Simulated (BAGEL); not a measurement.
# C3H3NO (oxazole): HF/def2-SVP (density fitting with qzvpp-jkfit)

What is the energy change on altering one bond length of C3H3NO (oxazole) at HF/def2-SVP (density fitting with qzvpp-jkfit)? 

The results are computed with BAGEL 1.2.2.

4 further runs of the same task are left out: 4 set aside as unsound or not needed. Runs told in other sessions of the task aren't counted.

**Measured values to compare with.**

From NIST CCCBDB, for the gas: dipole moment 1.5 D.

How close the calculation comes is told below.

## 1. The structure to begin with

C3H3NO has 8 atoms, charge 0, and is taken as a singlet. SMILES: `c1cocn1`. The coordinates come from a PBE0-D4/def2-TZVP relaxation.

Bond lengths: C1–C2 1.348 Å, C2–O3 1.358 Å, O3–C4 1.344 Å, C1–N5 1.382 Å, C4–N5 1.285 Å, C1–H6 1.078 Å, C2–H7 1.076 Å, C4–H8 1.079 Å. Some angles: C1–C2–O3 107.9°, C2–C1–N5 109.0°, C2–O3–C4 104.3°, O3–C4–N5 114.7°, C1–N5–C4 104.2°, C1–C2–H7 135.2°, O3–C2–H7 117.0°, C2–C1–H6 129.0°, N5–C1–H6 122.1°, O3–C4–H8 116.9°.

## 2. The energy at HF/def2-SVP (density fitting with qzvpp-jkfit)

Input file calc.json:

```json
{ "bagel": [

{
  "title": "molecule",
  "basis": "svp",
  "df_basis": "qzvpp-jkfit",
  "angstrom": true,
  "geometry": [
    { "atom": "C", "xyz": [      -0.061900,       0.929600,       0.395600 ] },
    { "atom": "C", "xyz": [       1.003400,       0.196300,       0.014100 ] },
    { "atom": "O", "xyz": [       0.543600,      -0.991000,      -0.459600 ] },
    { "atom": "C", "xyz": [      -0.792200,      -0.904500,      -0.335200 ] },
    { "atom": "N", "xyz": [      -1.214100,       0.202900,       0.162800 ] },
    { "atom": "H", "xyz": [      -0.086300,       1.920900,       0.818200 ] },
    { "atom": "H", "xyz": [       2.069100,       0.345200,       0.007300 ] },
    { "atom": "H", "xyz": [      -1.369200,      -1.756600,      -0.659100 ] }
  ]
},

{ "title": "hf" },

{ "title": "print", "file": "orbitals.molden", "orbitals": true }

]}
```

On the command line:

```sh
$ BAGEL_NUM_THREADS=1 BAGEL calc.json > calc.out
```

Standard output:

```text
* using 1 threads per process

  ===============================================================
  ===============================================================

  *** Geometry ***

  { "atom" : "C", "xyz" : [     -0.116974,      1.756689,      0.747576 ] },
  { "atom" : "C", "xyz" : [      1.896151,      0.370953,      0.026645 ] },
  { "atom" : "O", "xyz" : [      1.027255,     -1.872719,     -0.868518 ] },
  { "atom" : "C", "xyz" : [     -1.497041,     -1.709257,     -0.633436 ] },
  { "atom" : "N", "xyz" : [     -2.294316,      0.383425,      0.307647 ] },
  { "atom" : "H", "xyz" : [     -0.163083,      3.629975,      1.546174 ] },
  { "atom" : "H", "xyz" : [      3.910032,      0.652333,      0.013795 ] },
  { "atom" : "H", "xyz" : [     -2.587413,     -3.319493,     -1.245518 ] },

  Number of auxiliary basis functions:      433

  Since a DF basis is specified, we compute 2- and 3-index integrals:
    o Being stored without compression. Storage requirement is 0.025 GB

  Number of basis functions:       85
  Number of electrons      :       36

    * METHOD: MOLECULE                             0.34

  *** RHF ***

  === Nuclear Repulsion ===
   164.2114625628

      * DIIS with orbital gradients will be used.

  === RHF iteration (svp) ===
      0       -244.30497408          0.01421328           0.06
      1       -244.41452592          0.00822396           0.06
      2       -244.44242735          0.00167362           0.07
      3       -244.44446533          0.00054376           0.08
      4       -244.44462067          0.00016132           0.06
      5       -244.44464711          0.00007885           0.06
      6       -244.44465315          0.00003298           0.06
      7       -244.44465503          0.00001078           0.06
      8       -244.44465521          0.00000468           0.06
      9       -244.44465522          0.00000245           0.08
     10       -244.44465523          0.00000092           0.10
     11       -244.44465523          0.00000049           0.10
     12       -244.44465523          0.00000017           0.10
     13       -244.44465523          0.00000005           0.10
     14       -244.44465523          0.00000002           0.10
     15       -244.44465523          0.00000001           0.10
    * SCF iteration converged.

    * Permanent dipole moment:
           (   -0.590340,     0.071265,     0.069135) a.u.

    * METHOD: HF                                   1.43

    * METHOD: PRINT                                0.03

  ===============================================================
```

It took 2.2 s on 1 thread of Intel Xeon Platinum 8259CL at 2.50GHz (Skylake/Cascade Lake), shared host; peak memory 0.12 GiB.

## 3. The distorted shape at the same level

Input file input.json:

```json
{ "bagel" : [

{
  "title" : "molecule",
  "basis" : "svp",
  "df_basis" : "qzvpp-jkfit",
  "angstrom" : true,
  "geometry" : [
    { "atom" : "C", "xyz" : [   -0.042380,    0.136573,    0.057526 ] },
    { "atom" : "C", "xyz" : [    1.022920,   -0.596727,   -0.323974 ] },
    { "atom" : "O", "xyz" : [    0.563120,   -1.784027,   -0.797674 ] },
    { "atom" : "C", "xyz" : [   -0.772680,   -1.697527,   -0.673274 ] },
    { "atom" : "N", "xyz" : [   -1.194580,   -0.590127,   -0.175274 ] },
    { "atom" : "H", "xyz" : [   -0.086300,    1.920900,    0.818200 ] },
    { "atom" : "H", "xyz" : [    2.088620,   -0.447827,   -0.330774 ] },
    { "atom" : "H", "xyz" : [   -1.349680,   -2.549627,   -0.997174 ] }
  ]
},
{ "title" : "hf" },
{ "title" : "print", "file" : "orbitals.molden", "orbitals" : true }

]}
```

On the command line:

```sh
$ BAGEL_NUM_THREADS=1 BAGEL input.json > input.out
```

Standard output:

```text
* using 1 threads per process

  ===============================================================
  ===============================================================

  *** Geometry ***

  { "atom" : "C", "xyz" : [     -0.080087,      0.258086,      0.108708 ] },
  { "atom" : "C", "xyz" : [      1.933039,     -1.127651,     -0.612222 ] },
  { "atom" : "O", "xyz" : [      1.064143,     -3.371322,     -1.507385 ] },
  { "atom" : "C", "xyz" : [     -1.460154,     -3.207861,     -1.272303 ] },
  { "atom" : "N", "xyz" : [     -2.257429,     -1.115178,     -0.331220 ] },
  { "atom" : "H", "xyz" : [     -0.163083,      3.629975,      1.546174 ] },
  { "atom" : "H", "xyz" : [      3.946920,     -0.846270,     -0.625072 ] },
  { "atom" : "H", "xyz" : [     -2.550526,     -4.818097,     -1.884386 ] },

  Number of auxiliary basis functions:      433

  Since a DF basis is specified, we compute 2- and 3-index integrals:
    o Being stored without compression. Storage requirement is 0.025 GB

  Number of basis functions:       85
  Number of electrons      :       36

    * METHOD: MOLECULE                             0.27

  *** RHF ***

  === Nuclear Repulsion ===
   161.5299780664

      * DIIS with orbital gradients will be used.

  === RHF iteration (svp) ===
      0       -244.11976351          0.01465350           0.09
      1       -244.24455135          0.00902163           0.09
      2       -244.28064106          0.00179801           0.09
      3       -244.28328838          0.00067730           0.09
      4       -244.28356541          0.00022906           0.09
      5       -244.28362388          0.00010128           0.07
      6       -244.28363818          0.00005217           0.06
      7       -244.28364386          0.00001474           0.06
      8       -244.28364423          0.00000521           0.06
      9       -244.28364426          0.00000278           0.06
     10       -244.28364426          0.00000090           0.06
     11       -244.28364426          0.00000050           0.06
     12       -244.28364426          0.00000016           0.06
     13       -244.28364426          0.00000007           0.06
     14       -244.28364426          0.00000003           0.06
     15       -244.28364426          0.00000002           0.06
     16       -244.28364426          0.00000001           0.06
    * SCF iteration converged.

    * Permanent dipole moment:
           (   -0.560944,     0.265941,     0.149869) a.u.

    * METHOD: HF                                   1.43

    * METHOD: PRINT                                0.02

  ===============================================================
```

Run time: 2.1 s. Hardware: 1 thread of Intel Xeon Platinum 8259CL at 2.50GHz (Skylake/Cascade Lake), shared host; peak memory 0.11 GiB.

## 4. Results

Level: HF/def2-SVP (density fitting with qzvpp-jkfit).

| quantity | value |
| --- | --- |
| first shape: total energy | -244.44466 Eh |
| first shape: dipole moment | 1.52 D |
| first shape: HOMO energy | -9.61 eV |
| first shape: LUMO energy | 4.02 eV |
| first shape: HOMO–LUMO gap | 13.63 eV |
| distorted shape: total energy | -244.28364 Eh |
| distorted shape: dipole moment | 1.62 D |
| distorted shape: HOMO energy | -9.88 eV |
| distorted shape: LUMO energy | 1.46 eV |
| distorted shape: HOMO–LUMO gap | 11.34 eV |
| energy change with the C1–H6 bond stretched from 1.078 to 1.940 Å | 4.381 eV |

With the C1–H6 bond stretched from 1.078 to 1.940 Å the energy rises by 4.38 eV (423 kJ/mol). The first shape isn't relaxed at this level, so the change isn't measured from a minimum. A restricted reference can't describe the breaking bond well at this length. Experiment gives 1.50 D for the dipole moment (NIST CCCBDB), so the computed value is 0.02 D (1.4 %) too high.
